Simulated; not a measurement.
# SiH₄S (triplet): B2PLYP, PBE-QIDH, RPA-PBE over a scan of the distance Si1–H5 along a hydrogen transfer, cc-pVDZ, part 2 of 3

Gaussian basis; cc-pVDZ, all electrons in the functionals, frozen cores in the correlation of double hybrids and RPA. Earlier steps stand in the parts before.

## (10) B2PLYP, 1.927 Å

Input file in.yaml:

```yaml
crystal:
  periodic: [false, false, false]
  atoms:
    - {symbol: Si, position_ang: [-1.659101, 0.000000, 0.000000]}
    - {symbol: H, position_ang: [-2.153973, 1.399708, 0.000000]}
    - {symbol: H, position_ang: [-2.153972, -0.699854, 1.212183]}
    - {symbol: H, position_ang: [-2.153973, -0.699854, -1.212182]}
    - {symbol: H, position_ang: [0.267899, 0.000000, 0.000000]}
    - {symbol: S, position_ang: [1.647899, 0.000000, 0.000000]}
basis:
  gaussian: {orbitals: cc-pVDZ}
magnetization: {spin_polarized: true, initial_magnetization: 2}
hamiltonian: {xc: {name: B2PLYP}}
correlation: {electrons: outside_noble_gas}
```

Started as:

```sh
$ dft run in.yaml --threads 1 --pin off --events-out ev --progress --plain --max-ram 2393MiB
```

The log of the run, shortened:

```text
Functional definition: B2PLYP
  name "B2PLYP"
  cite "Grimme, J. Chem. Phys. 124, 034108 (2006) doi:10.1063/1.2148954"
  cite "Becke, Phys. Rev. A 38, 3098 (1988) doi:10.1103/PhysRevA.38.3098"
  cite "Lee, Yang & Parr, Phys. Rev. B 37, 785 (1988) doi:10.1103/PhysRevB.37.785"
[...]
551 factors; integrals over basis functions are off by at most 1.2e-3 eV
[...]
mean field -18765.35554969 eV, -689.6140968363 hartree, gradient 9.0e-9 eV, S^2 2.010753; 4 other end points of the search recorded, 0 dependent functions left out
10 core orbitals not correlated: weight in the atoms' cores, before any rotation towards them, 1.000 or more for the frozen orbitals, at most 0.000 for the correlated occupied ones
reference -18765.35570551 eV, -689.6141025624 hartree; 8, 6 occupied and 38, 40 virtual orbitals, 551 factors
second order -7.34794435 eV of doubles, -0.00000000 eV of singles
Total energy: -18767.33965048 eV, -689.6870111955 hartree
```

Wall time 33 s (1 thread of Arm Neoverse V2, shared host).

From the report: ⟨S²⟩ of the determinant 2.011 (pure triplet: 2.00).

From 1.485 Å: +6.6 kcal/mol.

## (11) PBE-QIDH, 1.381 Å

Input file in.yaml:

```yaml
crystal:
  periodic: [false, false, false]
  atoms:
    - {symbol: Si, position_ang: [-1.650526, 0.000000, 0.000000]}
    - {symbol: H, position_ang: [-2.145398, 1.399708, 0.000000]}
    - {symbol: H, position_ang: [-2.145398, -0.699854, 1.212183]}
    - {symbol: H, position_ang: [-2.145398, -0.699854, -1.212182]}
    - {symbol: H, position_ang: [-0.269526, 0.000000, 0.000000]}
    - {symbol: S, position_ang: [1.656474, 0.000000, 0.000000]}
basis:
  gaussian: {orbitals: cc-pVDZ}
magnetization: {spin_polarized: true, initial_magnetization: 2}
hamiltonian: {xc: {name: PBE-QIDH}}
correlation: {electrons: outside_noble_gas}
```

Same command.

The log of the run, shortened:

```text
Functional definition: PBE-QIDH
  name "PBE-QIDH"
  cite "Brémond, Sancho-García, Pérez-Jiménez & Adamo, J. Chem. Phys. 141, 031101 (2014) doi:10.1063/1.4890314"
  cite "Perdew, Burke & Ernzerhof, Phys. Rev. Lett. 77, 3865 (1996) doi:10.1103/PhysRevLett.77.3865"
[...]
549 factors; integrals over basis functions are off by at most 1.3e-3 eV
[...]
mean field -18760.21543623 eV, -689.4252011507 hartree, gradient 2.7e-6 eV, S^2 2.007141; 4 other end points of the search recorded, 0 dependent functions left out
10 core orbitals not correlated: weight in the atoms' cores, before any rotation towards them, 1.000 or more for the frozen orbitals, at most 0.000 for the correlated occupied ones
reference -18760.21544680 eV, -689.4252015392 hartree; 8, 6 occupied and 38, 40 virtual orbitals, 549 factors
second order -6.51958273 eV of doubles, -0.00000000 eV of singles
Total energy: -18762.38864104 eV, -689.5050649546 hartree
```

It took 11 s on 1 thread of Arm Neoverse V2, shared host.

From the report: ⟨S²⟩ of the determinant 2.007 (pure triplet: 2.00).

## (12) PBE-QIDH, 1.485 Å

Input file in.yaml:

```yaml
crystal:
  periodic: [false, false, false]
  atoms:
    - {symbol: Si, position_ang: [-1.652154, 0.000000, 0.000000]}
    - {symbol: H, position_ang: [-2.147025, 1.399708, 0.000000]}
    - {symbol: H, position_ang: [-2.147025, -0.699854, 1.212183]}
    - {symbol: H, position_ang: [-2.147025, -0.699854, -1.212182]}
    - {symbol: H, position_ang: [-0.167539, 0.000000, 0.000000]}
    - {symbol: S, position_ang: [1.654846, 0.000000, 0.000000]}
basis:
  gaussian: {orbitals: cc-pVDZ}
magnetization: {spin_polarized: true, initial_magnetization: 2}
hamiltonian: {xc: {name: PBE-QIDH}}
correlation: {electrons: outside_noble_gas}
```

Same command.

The log of the run, shortened:

```text
Functional definition: PBE-QIDH
  name "PBE-QIDH"
  cite "Brémond, Sancho-García, Pérez-Jiménez & Adamo, J. Chem. Phys. 141, 031101 (2014) doi:10.1063/1.4890314"
  cite "Perdew, Burke & Ernzerhof, Phys. Rev. Lett. 77, 3865 (1996) doi:10.1103/PhysRevLett.77.3865"
[...]
551 factors; integrals over basis functions are off by at most 1.2e-3 eV
[...]
mean field -18760.30619454 eV, -689.4285364570 hartree, gradient 5.3e-6 eV, S^2 2.009795; 4 other end points of the search recorded, 0 dependent functions left out
10 core orbitals not correlated: weight in the atoms' cores, before any rotation towards them, 1.000 or more for the frozen orbitals, at most 0.000 for the correlated occupied ones
reference -18760.30620507 eV, -689.4285368442 hartree; 8, 6 occupied and 38, 40 virtual orbitals, 551 factors
second order -6.59937941 eV of doubles, -0.00000000 eV of singles
Total energy: -18762.50599821 eV, -689.5093777510 hartree
```

It took 10 s on 1 thread of Arm Neoverse V2, shared host.

From the report: ⟨S²⟩ of the determinant 2.010 (pure triplet: 2.00).

## (13) PBE-QIDH, 1.548 Å

Input file in.yaml:

```yaml
crystal:
  periodic: [false, false, false]
  atoms:
    - {symbol: Si, position_ang: [-1.653149, 0.000000, 0.000000]}
    - {symbol: H, position_ang: [-2.148021, 1.399708, 0.000000]}
    - {symbol: H, position_ang: [-2.148020, -0.699854, 1.212183]}
    - {symbol: H, position_ang: [-2.148021, -0.699854, -1.212182]}
    - {symbol: H, position_ang: [-0.105149, 0.000000, 0.000000]}
    - {symbol: S, position_ang: [1.653851, 0.000000, 0.000000]}
basis:
  gaussian: {orbitals: cc-pVDZ}
magnetization: {spin_polarized: true, initial_magnetization: 2}
hamiltonian: {xc: {name: PBE-QIDH}}
correlation: {electrons: outside_noble_gas}
```

The command is unchanged.

The log of the run, shortened:

```text
Functional definition: PBE-QIDH
  name "PBE-QIDH"
  cite "Brémond, Sancho-García, Pérez-Jiménez & Adamo, J. Chem. Phys. 141, 031101 (2014) doi:10.1063/1.4890314"
  cite "Perdew, Burke & Ernzerhof, Phys. Rev. Lett. 77, 3865 (1996) doi:10.1103/PhysRevLett.77.3865"
[...]
551 factors; integrals over basis functions are off by at most 1.1e-3 eV
[...]
mean field -18760.27511092 eV, -689.4273941551 hartree, gradient 9.1e-6 eV, S^2 2.012492; 4 other end points of the search recorded, 0 dependent functions left out
10 core orbitals not correlated: weight in the atoms' cores, before any rotation towards them, 1.000 or more for the frozen orbitals, at most 0.000 for the correlated occupied ones
reference -18760.27512144 eV, -689.4273945417 hartree; 8, 6 occupied and 38, 40 virtual orbitals, 551 factors
second order -6.65489756 eV of doubles, -0.00000000 eV of singles
Total energy: -18762.49342062 eV, -689.5089155331 hartree
```

Wall time 8 s (1 thread of Arm Neoverse V2, shared host).

From the report: ⟨S²⟩ of the determinant 2.012 (pure triplet: 2.00).

From 1.485 Å: +0.3 kcal/mol.

## (14) PBE-QIDH, 1.611 Å

Input file in.yaml:

```yaml
crystal:
  periodic: [false, false, false]
  atoms:
    - {symbol: Si, position_ang: [-1.654138, 0.000000, 0.000000]}
    - {symbol: H, position_ang: [-2.149010, 1.399708, 0.000000]}
    - {symbol: H, position_ang: [-2.149010, -0.699854, 1.212183]}
    - {symbol: H, position_ang: [-2.149010, -0.699854, -1.212182]}
    - {symbol: H, position_ang: [-0.043138, 0.000000, 0.000000]}
    - {symbol: S, position_ang: [1.652862, 0.000000, 0.000000]}
basis:
  gaussian: {orbitals: cc-pVDZ}
magnetization: {spin_polarized: true, initial_magnetization: 2}
hamiltonian: {xc: {name: PBE-QIDH}}
correlation: {electrons: outside_noble_gas}
```

Same command.

The log of the run, shortened:

```text
Functional definition: PBE-QIDH
  name "PBE-QIDH"
  cite "Brémond, Sancho-García, Pérez-Jiménez & Adamo, J. Chem. Phys. 141, 031101 (2014) doi:10.1063/1.4890314"
  cite "Perdew, Burke & Ernzerhof, Phys. Rev. Lett. 77, 3865 (1996) doi:10.1103/PhysRevLett.77.3865"
[...]
551 factors; integrals over basis functions are off by at most 1.0e-3 eV
[...]
mean field -18760.21244401 eV, -689.4250911888 hartree, gradient 3.8e-6 eV, S^2 2.015864; 4 other end points of the search recorded, 0 dependent functions left out
10 core orbitals not correlated: weight in the atoms' cores, before any rotation towards them, 1.000 or more for the frozen orbitals, at most 0.000 for the correlated occupied ones
reference -18760.21245454 eV, -689.4250915754 hartree; 8, 6 occupied and 38, 40 virtual orbitals, 551 factors
second order -6.71018117 eV of doubles, -0.00000000 eV of singles
Total energy: -18762.44918159 eV, -689.5072897787 hartree
```

Run time: 12 s. Hardware: 1 thread of Arm Neoverse V2, shared host.

From the report: ⟨S²⟩ of the determinant 2.016 (pure triplet: 2.00).

From 1.485 Å: +1.3 kcal/mol.

## (15) PBE-QIDH, 1.674 Å

Input file in.yaml:

```yaml
crystal:
  periodic: [false, false, false]
  atoms:
    - {symbol: Si, position_ang: [-1.655128, 0.000000, 0.000000]}
    - {symbol: H, position_ang: [-2.150000, 1.399708, 0.000000]}
    - {symbol: H, position_ang: [-2.149999, -0.699854, 1.212183]}
    - {symbol: H, position_ang: [-2.150000, -0.699854, -1.212182]}
    - {symbol: H, position_ang: [0.018872, 0.000000, 0.000000]}
    - {symbol: S, position_ang: [1.651872, 0.000000, 0.000000]}
basis:
  gaussian: {orbitals: cc-pVDZ}
magnetization: {spin_polarized: true, initial_magnetization: 2}
hamiltonian: {xc: {name: PBE-QIDH}}
correlation: {electrons: outside_noble_gas}
```

Launched as before.

The log of the run, shortened:

```text
Functional definition: PBE-QIDH
  name "PBE-QIDH"
  cite "Brémond, Sancho-García, Pérez-Jiménez & Adamo, J. Chem. Phys. 141, 031101 (2014) doi:10.1063/1.4890314"
  cite "Perdew, Burke & Ernzerhof, Phys. Rev. Lett. 77, 3865 (1996) doi:10.1103/PhysRevLett.77.3865"
[...]
549 factors; integrals over basis functions are off by at most 1.8e-3 eV
[...]
mean field -18760.14241161 eV, -689.4225175456 hartree, gradient 3.9e-6 eV, S^2 2.019126; 4 other end points of the search recorded, 0 dependent functions left out
10 core orbitals not correlated: weight in the atoms' cores, before any rotation towards them, 1.000 or more for the frozen orbitals, at most 0.000 for the correlated occupied ones
reference -18760.14242215 eV, -689.4225179328 hartree; 8, 6 occupied and 38, 40 virtual orbitals, 549 factors
second order -6.75917003 eV of doubles, -0.00000000 eV of singles
Total energy: -18762.39547883 eV, -689.5053162385 hartree
```

It took 8 s on 1 thread of Arm Neoverse V2, shared host.

From the report: ⟨S²⟩ of the determinant 2.019 (pure triplet: 2.00).

From 1.485 Å: +2.5 kcal/mol.

## (16) PBE-QIDH, 1.737 Å

Input file in.yaml:

```yaml
crystal:
  periodic: [false, false, false]
  atoms:
    - {symbol: Si, position_ang: [-1.656117, 0.000000, 0.000000]}
    - {symbol: H, position_ang: [-2.150989, 1.399708, 0.000000]}
    - {symbol: H, position_ang: [-2.150989, -0.699854, 1.212183]}
    - {symbol: H, position_ang: [-2.150989, -0.699854, -1.212182]}
    - {symbol: H, position_ang: [0.080883, 0.000000, 0.000000]}
    - {symbol: S, position_ang: [1.650883, 0.000000, 0.000000]}
basis:
  gaussian: {orbitals: cc-pVDZ}
magnetization: {spin_polarized: true, initial_magnetization: 2}
hamiltonian: {xc: {name: PBE-QIDH}}
correlation: {electrons: outside_noble_gas}
```

The command is unchanged.

The log of the run, shortened:

```text
Functional definition: PBE-QIDH
  name "PBE-QIDH"
  cite "Brémond, Sancho-García, Pérez-Jiménez & Adamo, J. Chem. Phys. 141, 031101 (2014) doi:10.1063/1.4890314"
  cite "Perdew, Burke & Ernzerhof, Phys. Rev. Lett. 77, 3865 (1996) doi:10.1103/PhysRevLett.77.3865"
[...]
549 factors; integrals over basis functions are off by at most 1.6e-3 eV
[...]
mean field -18760.08383531 eV, -689.4203649062 hartree, gradient 5.1e-6 eV, S^2 2.020909; 2 other end points of the search recorded, 0 dependent functions left out
10 core orbitals not correlated: weight in the atoms' cores, before any rotation towards them, 1.000 or more for the frozen orbitals, at most 0.000 for the correlated occupied ones
reference -18760.08384589 eV, -689.4203652948 hartree; 8, 6 occupied and 38, 40 virtual orbitals, 549 factors
second order -6.79448835 eV of doubles, -0.00000000 eV of singles
Total energy: -18762.34867534 eV, -689.5035962420 hartree
```

Wall time 11 s (1 thread of Arm Neoverse V2, shared host).

From the report: ⟨S²⟩ of the determinant 2.021 (pure triplet: 2.00).

From 1.485 Å: +3.6 kcal/mol.

## (17) PBE-QIDH, 1.801 Å

Input file in.yaml:

```yaml
crystal:
  periodic: [false, false, false]
  atoms:
    - {symbol: Si, position_ang: [-1.657122, 0.000000, 0.000000]}
    - {symbol: H, position_ang: [-2.151994, 1.399708, 0.000000]}
    - {symbol: H, position_ang: [-2.151994, -0.699854, 1.212183]}
    - {symbol: H, position_ang: [-2.151994, -0.699854, -1.212182]}
    - {symbol: H, position_ang: [0.143878, 0.000000, 0.000000]}
    - {symbol: S, position_ang: [1.649878, 0.000000, 0.000000]}
basis:
  gaussian: {orbitals: cc-pVDZ}
magnetization: {spin_polarized: true, initial_magnetization: 2}
hamiltonian: {xc: {name: PBE-QIDH}}
correlation: {electrons: outside_noble_gas}
```

The command is unchanged.

The log of the run, shortened:

```text
Functional definition: PBE-QIDH
  name "PBE-QIDH"
  cite "Brémond, Sancho-García, Pérez-Jiménez & Adamo, J. Chem. Phys. 141, 031101 (2014) doi:10.1063/1.4890314"
  cite "Perdew, Burke & Ernzerhof, Phys. Rev. Lett. 77, 3865 (1996) doi:10.1103/PhysRevLett.77.3865"
[...]
549 factors; integrals over basis functions are off by at most 1.3e-3 eV
[...]
mean field -18760.04480841 eV, -689.4189306940 hartree, gradient 2.5e-6 eV, S^2 2.020215; 2 other end points of the search recorded, 0 dependent functions left out
10 core orbitals not correlated: weight in the atoms' cores, before any rotation towards them, 1.000 or more for the frozen orbitals, at most 0.000 for the correlated occupied ones
reference -18760.04481904 eV, -689.4189310845 hartree; 8, 6 occupied and 38, 40 virtual orbitals, 549 factors
second order -6.80994770 eV of doubles, -0.00000000 eV of singles
Total energy: -18762.31480160 eV, -689.5023514051 hartree
```

It took 13 s on 1 thread of Arm Neoverse V2, shared host.

From the report: ⟨S²⟩ of the determinant 2.020 (pure triplet: 2.00).

From 1.485 Å: +4.4 kcal/mol.

## (18) PBE-QIDH, 1.864 Å

Input file in.yaml:

```yaml
crystal:
  periodic: [false, false, false]
  atoms:
    - {symbol: Si, position_ang: [-1.658112, 0.000000, 0.000000]}
    - {symbol: H, position_ang: [-2.152983, 1.399708, 0.000000]}
    - {symbol: H, position_ang: [-2.152983, -0.699854, 1.212183]}
    - {symbol: H, position_ang: [-2.152983, -0.699854, -1.212182]}
    - {symbol: H, position_ang: [0.205888, 0.000000, 0.000000]}
    - {symbol: S, position_ang: [1.648888, 0.000000, 0.000000]}
basis:
  gaussian: {orbitals: cc-pVDZ}
magnetization: {spin_polarized: true, initial_magnetization: 2}
hamiltonian: {xc: {name: PBE-QIDH}}
correlation: {electrons: outside_noble_gas}
```

Same command.

The log of the run, shortened:

```text
Functional definition: PBE-QIDH
  name "PBE-QIDH"
  cite "Brémond, Sancho-García, Pérez-Jiménez & Adamo, J. Chem. Phys. 141, 031101 (2014) doi:10.1063/1.4890314"
  cite "Perdew, Burke & Ernzerhof, Phys. Rev. Lett. 77, 3865 (1996) doi:10.1103/PhysRevLett.77.3865"
[...]
549 factors; integrals over basis functions are off by at most 1.4e-3 eV
[...]
mean field -18760.02012742 eV, -689.4180236845 hartree, gradient 5.6e-6 eV, S^2 2.017544; 2 other end points of the search recorded, 0 dependent functions left out
10 core orbitals not correlated: weight in the atoms' cores, before any rotation towards them, 1.000 or more for the frozen orbitals, at most 0.000 for the correlated occupied ones
reference -18760.02013810 eV, -689.4180240769 hartree; 8, 6 occupied and 38, 40 virtual orbitals, 549 factors
second order -6.80249934 eV of doubles, -0.00000000 eV of singles
Total energy: -18762.28763788 eV, -689.5013531568 hartree
```

Wall time 10 s (1 thread of Arm Neoverse V2, shared host).

From the report: ⟨S²⟩ of the determinant 2.018 (pure triplet: 2.00).

From 1.485 Å: +5.0 kcal/mol.

(Part 2 of 3 ends here.)
